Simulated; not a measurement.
# P₃H (triplet): from Hartree-Fock to the top rungs at a displaced geometry (v1), cc-pVDZ, part 2 of 2

Gaussian basis; cc-pVDZ, core rule «outside noble gas», up to 15 orbitals frozen. The steps go on from the part before.

## Step 7: CCSDT(Q) on ROHF

Contents of in.yaml:

```yaml
crystal:
  periodic: [false, false, false]
  atoms:
    - {symbol: P, position_ang: [-0.014670, -0.429388, 1.646396]}
    - {symbol: P, position_ang: [-0.015503, 0.852815, 0.044902]}
    - {symbol: P, position_ang: [0.032461, -0.440958, -1.608143]}
    - {symbol: H, position_ang: [-0.070316, 0.538735, -2.555322]}
basis:
  gaussian: {orbitals: cc-pVDZ}
magnetization: {spin_polarized: false, initial_magnetization: 2}
correlation: {method: ccsdt_q, electrons: outside_noble_gas}
```

The run is started by

```console
$ dft run in.yaml --threads 1 --pin off --events-out ev --progress --plain --max-ram 2393MiB
```

The log of the run, cut to the lines that bear on the results:

```text
Functional definition: HF
  name "HF"
  cite "Fock, Z. Phys. 61, 126 (1930) doi:10.1007/BF01340294"
  parent pbe
[...]
1132 factors; integrals over basis functions are off by at most 1.6e-7 eV
[...]
mean field -27830.26051935 eV, -1022.7432100580 hartree, gradient 5.1e-6 eV, S^2 2.000000; 9 other end points of the search recorded, 0 dependent functions left out
[...]
determinant -27830.26051935 eV, -1022.7432100580 hartree, with singles and doubles -27840.21245809 eV, -1023.1089370612 hartree
determinant -27830.21661937 eV, -1022.7415967634 hartree, with singles and doubles -27840.21623659 eV, -1023.1090759184 hartree
determinant -27830.18672462 eV, -1022.7404981517 hartree, with singles and doubles -27840.22791760 eV, -1023.1095051874 hartree
determinant -27828.21051108 eV, -1022.6678736437 hartree, with singles and doubles -27838.03096439 eV, -1023.0287686462 hartree
[...]
determinant -27830.26051935 eV, -1022.7432100580 hartree, with singles and doubles -27840.21976027 eV, -1023.1092054112 hartree
determinant -27830.21661937 eV, -1022.7415967634 hartree, with singles and doubles -27840.22216262 eV, -1023.1092936961 hartree
determinant -27830.18672462 eV, -1022.7404981517 hartree, with singles and doubles -27840.22856645 eV, -1023.1095290325 hartree
15 core orbitals not correlated: weight in the atoms' cores, before any rotation towards them, 1.000 or more for the frozen orbitals, at most 0.000 for the correlated occupied ones
reference -27830.18672462 eV, -1022.7404981517 hartree; 9, 7 occupied and 35, 37 virtual orbitals, 1132 factors
second order -8.72023715 eV of doubles, -0.23993303 eV of singles
cycle   1  -9.52662369 eV  change   -5.5e-1 eV  update   1.3e-1
[...]
cycle  22  -10.55152883 eV  change   -1.4e-6 eV  update   1.2e-6
perturbative correction -0.04763311 eV, -0.0017504846 hartree
Total energy: -27840.78588657 eV, -1023.1300101688 hartree
```

Wall time 5.6 min (1 thread of Arm Neoverse V1, shared host); peak memory 1.4 GiB.

From the report: correlation -10.5992 eV; T1 0.039; largest double amplitude 0.16.

## Step 8: CCSDT(Q) on UHF

Changes to in.yaml since step 7:

```diff
@@ -9,3 +9,3 @@
   gaussian: {orbitals: cc-pVDZ}
-magnetization: {spin_polarized: false, initial_magnetization: 2}
+magnetization: {spin_polarized: true, initial_magnetization: 2}
 correlation: {method: ccsdt_q, electrons: outside_noble_gas}
```

Same command.

The log of the run, cut to the lines that bear on the results:

```text
Functional definition: HF
  name "HF"
  cite "Fock, Z. Phys. 61, 126 (1930) doi:10.1007/BF01340294"
  parent pbe
[...]
1132 factors; integrals over basis functions are off by at most 1.6e-7 eV
[...]
mean field -27831.13358137 eV, -1022.7752944956 hartree, gradient 9.8e-6 eV, S^2 2.436707; 2 other end points of the search recorded, 0 dependent functions left out
determinant -27831.13358137 eV, -1022.7752944956 hartree, with singles and doubles -27840.26484375 eV, -1023.1108621985 hartree
determinant -27828.48629609 eV, -1022.6780085560 hartree, with singles and doubles -27838.03677795 eV, -1023.0289822905 hartree
15 core orbitals not correlated: weight in the atoms' cores, before any rotation towards them, 1.000 or more for the frozen orbitals, at most 0.000 for the correlated occupied ones
reference -27831.13358137 eV, -1022.7752944956 hartree; 9, 7 occupied and 35, 37 virtual orbitals, 1132 factors
second order -7.65968783 eV of doubles, -0.00000000 eV of singles
cycle   1  -8.51524259 eV  change   -8.6e-1 eV  update   1.2e-1
[...]
cycle  24  -9.61390876 eV  change   -4.0e-7 eV  update   1.2e-6
perturbative correction -0.04217646 eV, -0.0015499564 hartree
Total energy: -27840.78966660 eV, -1023.1301490825 hartree
```

Wall time 4.9 min (1 thread of Arm Neoverse V1, shared host); peak memory 1 GiB.

From the report: ⟨S²⟩ of the determinant 2.437 (pure triplet: 2.00); correlation -9.6561 eV; T1 0.052; largest double amplitude 0.16.

## Step 9: CASSCF and MRCISD+Q, 10 electrons in 10 orbitals

Changes to in.yaml since step 8:

```diff
@@ -9,3 +9,3 @@
   gaussian: {orbitals: cc-pVDZ}
-magnetization: {spin_polarized: true, initial_magnetization: 2}
-correlation: {method: ccsdt_q, electrons: outside_noble_gas}
+magnetization: {spin_polarized: false, initial_magnetization: 2}
+correlation: {method: fic_mrcisd_q, electrons: outside_noble_gas, active_space: {window: {electrons: 10, orbitals: 10}, shells: [{species: H, l: s, shell: 1}, {species: P, l: p, shell: 3}]}}
```

Launched as before.

The log of the run, cut to the lines that bear on the results:

```text
Functional definition: HF
  name "HF"
  cite "Fock, Z. Phys. 61, 126 (1930) doi:10.1007/BF01340294"
  parent pbe
[...]
1132 factors; integrals over basis functions are off by at most 1.6e-7 eV
[...]
mean field -27830.21661937 eV, -1022.7415967634 hartree, gradient 1.3e-6 eV, S^2 2.000000; 3 other end points of the search recorded, 0 dependent functions left out
reference -27830.21661937 eV, -1022.7415967634 hartree; 24, 22 occupied and 35, 37 virtual orbitals, 1132 factors
state -27832.72050298 eV, -1022.8336127888 hartree
contracted CI cycle   1: correlation 0.00000000 eV, 0.0000000000 hartree, residual 1.95e1 eV
contracted CI cycle   2: correlation -6.60411667 eV, -0.2426968112 hartree, residual 4.23e0 eV
contracted CI cycle   3: correlation -6.93141132 eV, -0.2547246678 hartree, residual 1.08e0 eV
contracted CI cycle   4: correlation -6.95424526 eV, -0.2555637996 hartree, residual 3.45e-1 eV
contracted CI cycle   5: correlation -6.95651010 eV, -0.2556470311 hartree, residual 1.11e-1 eV
contracted CI cycle   6: correlation -6.95673905 eV, -0.2556554447 hartree, residual 3.77e-2 eV
contracted CI cycle   7: correlation -6.95676465 eV, -0.2556563854 hartree, residual 1.36e-2 eV
contracted CI cycle   8: correlation -6.95676765 eV, -0.2556564955 hartree, residual 5.16e-3 eV
contracted CI cycle   9: correlation -6.95676804 eV, -0.2556565101 hartree, residual 1.84e-3 eV
state -27832.72050298 eV, -1022.8336127888 hartree; corrected -27840.64357216 eV, -1023.1247802108 hartree
Total energy: -27840.64357216 eV, -1023.1247802108 hartree
Checks for a lower state left out: starts, orbital_swaps
```

Run time: 23 s. Hardware: 1 thread of Arm Neoverse V1, shared host; peak memory 0.87 GiB.

From the report: 63,504 determinants; active occupations 1.98, 1.97, 1.97, 1.88, 1.00, 1.00, 0.12, 0.03, 0.03, 0.02.

## Step 10: CASSCF and NEVPT2, 10 electrons in 10 orbitals

Changes to in.yaml since step 9:

```diff
@@ -10,2 +10,2 @@
 magnetization: {spin_polarized: false, initial_magnetization: 2}
-correlation: {method: fic_mrcisd_q, electrons: outside_noble_gas, active_space: {window: {electrons: 10, orbitals: 10}, shells: [{species: H, l: s, shell: 1}, {species: P, l: p, shell: 3}]}}
+correlation: {method: sc_nevpt2, electrons: outside_noble_gas, active_space: {window: {electrons: 10, orbitals: 10}, shells: [{species: H, l: s, shell: 1}, {species: P, l: p, shell: 3}]}}
```

The command is unchanged.

The log of the run:

```text
Functional definition: HF
  name "HF"
  cite "Fock, Z. Phys. 61, 126 (1930) doi:10.1007/BF01340294"
  parent pbe
  exchange = exact_x
  correlation = 0
1132 factors; integrals over basis functions are off by at most 1.6e-7 eV
mean field evaluation 1: about -27829.2528 eV, gradient 9.4e0 eV
mean field evaluation 2: about -27829.2586 eV, gradient 9.4e0 eV
mean field evaluation 4: about -27830.1231 eV, gradient 2.3e0 eV
mean field evaluation 8: about -27830.1865 eV, gradient 1.5e-1 eV
mean field evaluation 16: about -27830.2132 eV, gradient 2.2e-1 eV
mean field evaluation 32: about -27829.3601 eV, gradient 9.2e0 eV
mean field -27830.21661937 eV, -1022.7415967634 hartree, gradient 1.3e-6 eV, S^2 2.000000; 3 other end points of the search recorded, 0 dependent functions left out
reference -27830.21661937 eV, -1022.7415967634 hartree; 24, 22 occupied and 35, 37 virtual orbitals, 1132 factors
state -27832.72050298 eV, -1022.8336127888 hartree
state -27832.72050298 eV, -1022.8336127888 hartree; corrected -27839.10916844 eV, -1023.0683919142 hartree
Total energy: -27839.10916844 eV, -1023.0683919142 hartree
Checks for a lower state left out: starts, orbital_swaps
```

It took 12 s on 1 thread of Arm Neoverse V1, shared host.

From the report: 63,504 determinants; active occupations 1.98, 1.97, 1.97, 1.88, 1.00, 1.00, 0.12, 0.03, 0.03, 0.02.

## Step 11: How many determinants matter

Natural occupations of the CASSCF valence state about the gap (report; correlated orbitals 2 to 10): 1.972, 1.967, 1.877, 1.002, 1.000, 0.122, 0.032, 0.027, 0.020. The count of effectively unpaired electrons, Σ n²(2 − n)², is 2.12; a single determinant of this spin has 2.

## Step 12: All levels against the top one

The yardstick is RCCSDT(Q), where the cluster series has nearly closed. Rows without a time are mean-field rows or come out of runs for another level: lower rungs of the coupled-cluster runs, CASSCF and MRCISD of the multireference runs, or the Hartree-Fock search. The times of RCCSD(T), UCCSD(T) include forces.

Differences are taken before rounding.

```csv
method,energy from the lowest ROHF (meV),from RCCSDT(Q) (meV),time
ROHF,0.0,+10525.5,
UHF,-873.1,+9652.4,
RMP2,-8886.3,+1639.1,
UMP2,-8532.7,+1992.8,
CISD,-8513.9,+2011.5,14 s
RCCSD,-9968.0,+557.4,
UCCSD,-10010.8,+514.7,
RCCSD(T),-10437.1,+88.4,28 s
UCCSD(T),-10411.9,+113.6,16 s
BCCD(T),-10430.9,+94.5,22 s
RCCSDT,-10477.8,+47.6,
UCCSDT,-10487.1,+38.4,
RCCSDT(Q),-10525.5,0,5.6 min
UCCSDT(Q),-10529.3,-3.8,4.9 min
CASSCF valence,-2460.1,+8065.4,
NEVPT2 valence,-8848.8,+1676.7,12 s
MRCISD valence,-9416.9,+1108.6,
MRCISD+Q valence,-10383.2,+142.3,23 s
```

Among the levels timed on like hardware and quicker than the yardstick, those that no quicker one beats, quickest first: NEVPT2 valence (12 s, +1676.7 meV); UCCSD(T) (16 s, +113.6 meV); BCCD(T) (22 s, +94.5 meV); RCCSD(T) (28 s, +88.4 meV); UCCSDT(Q) (4.9 min, -3.8 meV).

The ROHF row is the lowest such solution found; the determinant under the restricted MP2 and coupled-cluster rows lies 0.07 eV higher.

## Step 13: Results

What follows sums up all 2 parts.

```
                         quantity              value
    RCCSDT(Q) from the ROHF energy        -10.5255 eV
              RMP2 from RCCSDT(Q)        +1639.1 meV
              UMP2 from RCCSDT(Q)        +1992.8 meV
             RCCSD from RCCSDT(Q)         +557.4 meV
          RCCSD(T) from RCCSDT(Q)          +88.4 meV
          UCCSD(T) from RCCSDT(Q)         +113.6 meV
         UCCSDT(Q) from RCCSDT(Q)           -3.8 meV
    NEVPT2 valence from RCCSDT(Q)        +1676.7 meV
  MRCISD+Q valence from RCCSDT(Q)         +142.3 meV
levels within 1 kcal/mol (43 meV)  UCCSDT, UCCSDT(Q)
                    T1 diagnostic              0.041
   effectively unpaired electrons               2.12
```

What this shows: RCCSD(T) misses by +88.4 meV, 0.8 % of the correlation energy. CCSD(T) misses by +88.4 meV on the restricted determinant and by +113.6 meV on the unrestricted one; the two need not hold the same state or core. The occupations are near whole numbers, but T1 = 0.041 shows that the orbitals relax strongly. Of the multireference levels listed MRCISD+Q valence comes nearest in total energy (+142.3 meV), which doesn't show that its space is the better one. Coupled cluster took another determinant than the lowest Hartree-Fock one. These misses are within one basis, not against nature; the frozen cores of restricted and unrestricted runs differ, which can shift their rows.

With open shells the CI space here admits some higher excitations, so it is larger than plain CISD.

UCCSDT(Q) reaches 3.8 meV from the reference in 4.9 min, where RCCSDT(Q) took 5.6 min; the quickest level in the cost chart, NEVPT2 valence, takes 12 s and misses by 1676.7 meV.
